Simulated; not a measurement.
# HO (doublet): correlated methods under varied settings at distance O1–H2 = 0.973 Å

What do other methods and options give for HO (doublet) at this geometry, and how long do they take?

Computed with an electronic-structure code, Gaussian basis. Level: the settings change from run to run.

18 further runs of the same task are left out: 14 that didn't finish, 4 set aside as unsound or not needed.

## (1) What is computed

The geometry derives from a PBE0/def2-TZVP stationary point (not a proven minimum). One bond is set to the value named and the two fragments are kept rigid.

2 atoms, charge 0, spin multiplicity 2.

Atoms are counted from 1 here; the program's logs count them from 0.

Bond lengths: O1–H2 0.973 Å.

## (2) HF/cc-pVDZ

File in.yaml:

```yaml
crystal:
  periodic: [false, false, false]
  atoms:
    - {symbol: O, position_ang: [0.000000, 0.000000, 0.000000]}
    - {symbol: H, position_ang: [0.000000, 0.000000, 0.973108]}
basis:
  gaussian: {orbitals: cc-pVDZ}
magnetization: {spin_polarized: false, initial_magnetization: 1}
hamiltonian: {xc: hf}
output: {orbitals: {seedname: orbitals}}
```

Command:

```console
$ dft run in.yaml --threads 1 --pin off --events-out ev --progress --plain --max-ram 2393MiB
```

The program printed:

```text
Functional definition: HF
  name "HF"
  cite "Fock, Z. Phys. 61, 126 (1930) doi:10.1007/BF01340294"
  parent pbe
  exchange = exact_x
  correlation = 0
175 factors; integrals over basis functions are off by at most 1.1e-3 eV
mean field evaluation 1: about -2051.1005 eV, gradient 1.3e1 eV
mean field evaluation 2: about -2051.1006 eV, gradient 1.3e1 eV
mean field evaluation 4: about -2051.4607 eV, gradient 1.2e0 eV
mean field evaluation 8: about -2051.4641 eV, gradient 1.7e-4 eV
mean field -2051.46408174 eV, -75.3899144717 hartree, gradient 1.2e-5 eV, S^2 0.750000; 0 other end points of the search recorded, 0 dependent functions left out
reference -2051.46408174 eV, -75.3899144717 hartree; 5, 4 occupied and 14, 15 virtual orbitals, 175 factors
Total energy: -2051.46408174 eV, -75.3899144717 hartree
```

It took 0.06 s on 1 thread of Arm Neoverse V1, shared host.

## (3) NEVPT4(SD)(3,4)/def2-SVP

File in.yaml:

```yaml
crystal:
  periodic: [false, false, false]
  atoms:
    - {symbol: O, position_ang: [0.000000, 0.000000, 0.000000]}
    - {symbol: H, position_ang: [0.000000, 0.000000, 0.973108]}
basis:
  gaussian: {orbitals: def2-SVP}
magnetization: {spin_polarized: false, initial_magnetization: 1}
correlation: {method: fic_nevpt4_sd, electrons: valence, active_space: {window: {electrons: 3, orbitals: 4}}}
scf: {lower_state_search: off}
```

Same command.

The program printed, cut to the lines that bear on the results:

```text
Functional definition: HF
  name "HF"
  cite "Fock, Z. Phys. 61, 126 (1930) doi:10.1007/BF01340294"
  parent pbe
[...]
183 factors; integrals over basis functions are off by at most 1.2e-3 eV
[...]
mean field -2049.59119318 eV, -75.3210870867 hartree, gradient 1.4e-6 eV, S^2 0.750000; 0 other end points of the search recorded, 0 dependent functions left out
reference -2049.59119318 eV, -75.3210870867 hartree; 5, 4 occupied and 14, 15 virtual orbitals, 183 factors
state -2050.43753019 eV, -75.3521893979 hartree
state -2050.43753019 eV, -75.3521893979 hartree; corrected -2054.17726759 eV, -75.4896222126 hartree
Total energy: -2054.17726759 eV, -75.4896222126 hartree
Checks for a lower state left out: stability, starts, cluster_reference, orbital_swaps, neighbouring_geometries, increment
```

Wall time 0.42 s (1 thread of Arm Neoverse V1, shared host).

From the report: 12 determinants; active occupations 1.98, 1.00, 0.02, 0.00.

## (4) MP2 on UHF/6-31++G**

File in.yaml:

```yaml
crystal:
  periodic: [false, false, false]
  atoms:
    - {symbol: O, position_ang: [0.000000, 0.000000, 0.000000]}
    - {symbol: H, position_ang: [0.000000, 0.000000, 0.973108]}
basis:
  gaussian: {orbitals: "6-31++G**"}
magnetization: {spin_polarized: true, initial_magnetization: 1}
correlation: {method: mp2, electrons: outside_noble_gas}
scf: {lower_state_search: off}
```

Launched as before.

The program printed, cut to the lines that bear on the results:

```text
Functional definition: HF
  name "HF"
  cite "Fock, Z. Phys. 61, 126 (1930) doi:10.1007/BF01340294"
  parent pbe
[...]
224 factors; integrals over basis functions are off by at most 4.9e-4 eV
[...]
mean field -2051.54901542 eV, -75.3930357268 hartree, gradient 4.2e-6 eV, S^2 0.756248; 0 other end points of the search recorded, 0 dependent functions left out
1 core orbitals not correlated: weight in the atoms' cores, before any rotation towards them, 1.000 or more for the frozen orbitals, at most 0.000 for the correlated occupied ones
reference -2051.54901542 eV, -75.3930357268 hartree; 4, 3 occupied and 20, 21 virtual orbitals, 224 factors
second order -4.03314002 eV of doubles, -0.00000000 eV of singles
Total energy: -2055.58215544 eV, -75.5412508887 hartree
Checks for a lower state left out: stability, starts, cluster_reference, orbital_swaps, neighbouring_geometries, increment
```

Run time: 0.09 s. Hardware: 1 thread of Arm Neoverse V1, shared host.

From the report: ⟨S²⟩ of the determinant 0.756 (pure doublet: 0.75).

## (5) CCSDT on ROHF/def2-SVP

File in.yaml:

```yaml
crystal:
  periodic: [false, false, false]
  atoms:
    - {symbol: O, position_ang: [0.000000, 0.000000, 0.000000]}
    - {symbol: H, position_ang: [0.000000, 0.000000, 0.973108]}
basis:
  gaussian: {orbitals: def2-SVP}
magnetization: {spin_polarized: false, initial_magnetization: 1}
correlation: {method: ccsdt, electrons: outside_noble_gas}
accuracy: high
scf: {omitted_lower_state_checks: [cluster_reference]}
```

The command is unchanged.

The program printed, cut to the lines that bear on the results:

```text
Functional definition: HF
  name "HF"
  cite "Fock, Z. Phys. 61, 126 (1930) doi:10.1007/BF01340294"
  parent pbe
[...]
299 factors; integrals over basis functions are off by at most 2.9e-9 eV
[...]
mean field -2049.59119288 eV, -75.3210870754 hartree, gradient 8.4e-9 eV, S^2 0.750000; 2 other end points of the search recorded, 0 dependent functions left out
1 core orbitals not correlated: weight in the atoms' cores, before any rotation towards them, 1.000 or more for the frozen orbitals, at most 0.000 for the correlated occupied ones
reference -2049.59119288 eV, -75.3210870754 hartree; 4, 3 occupied and 14, 15 virtual orbitals, 299 factors
second order -4.07796926 eV of doubles, -0.07443687 eV of singles
cycle   1  -4.45005318 eV  change   -3.0e-1 eV  update   3.2e-2
[...]
cycle  20  -4.60580275 eV  change  -4.2e-11 eV  update  6.4e-10
Total energy: -2054.19699562 eV, -75.4903472044 hartree
Checks for a lower state left out: cluster_reference
```

Run time: 1.1 s. Hardware: 1 thread of Arm Neoverse V1, shared host.

From the report: correlation -4.6058 eV; T1 0.011; largest double amplitude 0.05.

## (6) CCSDTQ on ROHF/STO-3G

File in.yaml:

```yaml
crystal:
  periodic: [false, false, false]
  atoms:
    - {symbol: O, position_ang: [0.000000, 0.000000, 0.000000]}
    - {symbol: H, position_ang: [0.000000, 0.000000, 0.973108]}
basis:
  gaussian: {orbitals: STO-3G}
magnetization: {spin_polarized: false, initial_magnetization: 1}
correlation: {method: ccsdtq, electrons: all}
accuracy: high
output: {forces: true}
```

The command is unchanged.

The program printed, cut to the lines that bear on the results:

```text
Functional definition: HF
  name "HF"
  cite "Fock, Z. Phys. 61, 126 (1930) doi:10.1007/BF01340294"
  parent pbe
[...]
77 factors; integrals over basis functions are off by at most 3.3e-8 eV
[...]
mean field -2023.48960114 eV, -74.3618712716 hartree, gradient 1.0e-8 eV, S^2 0.750000; 2 other end points of the search recorded, 0 dependent functions left out
[...]
reference -2023.48960114 eV, -74.3618712716 hartree; 5, 4 occupied and 1, 2 virtual orbitals, 77 factors
second order -0.43932355 eV of doubles, -0.01470207 eV of singles
cycle   1  -0.60770523 eV  change   -1.5e-1 eV  update   3.0e-2
[...]
cycle  15  -0.70271888 eV  change  -2.7e-10 eV  update  9.3e-11
[...]
Total energy: -2024.19232002 eV, -74.3876957139 hartree
Atom 0 at     0.000000     0.000000     0.000000 Å, force    -0.000000    -0.000000    -4.366768 eV/Å
Atom 1 at     0.000000     0.000000     0.973108 Å, force     0.000000     0.000000     4.366768 eV/Å
Dipole moment:     0.000000     0.000000     0.243116 e Å
```

Wall time 34 s (1 thread of Arm Neoverse V1, shared host).

From the report: correlation -0.7027 eV; T1 0.007; largest double amplitude 0.10.

## (7) The runs in one table

Where basis and cores are those of an earlier FCI/cc-pVDZ run (-2056.0855 eV), and the state is the same kind, the miss against it is given.

| level | correlated | functions | energy (eV) | from FCI (meV) | time |
| --- | --- | --- | --- | --- | --- |
| HF/cc-pVDZ |  | 19 | -2051.4641 | 4621.4 | 0.06 s |
| NEVPT4(SD)(3,4)/def2-SVP | valence | 19 | -2054.1773 |  | 0.42 s |
| MP2 on UHF/6-31++G** | outside noble gas | 25 | -2055.5822 |  | 0.09 s |
| CCSDT on ROHF/def2-SVP | outside noble gas | 19 | -2054.1970 |  | 1.1 s |
| CCSDTQ on ROHF/STO-3G | all | 6 | -2024.1923 |  | 34 s |

## (8) Results

| quantity | value |
| --- | --- |
| runs | 5 |
| quickest | HF/cc-pVDZ, 0.06 s |
| slowest | CCSDTQ on ROHF/STO-3G, 34 s |

In words: Total energies in different bases, with other cores or another treatment of relativity can't be set against each other. CCSDTQ on ROHF/STO-3G took 567 times as long as HF/cc-pVDZ; the jobs differ in more than the method. Hartree-Fock, CASSCF and CASCI lack dynamic correlation by design.
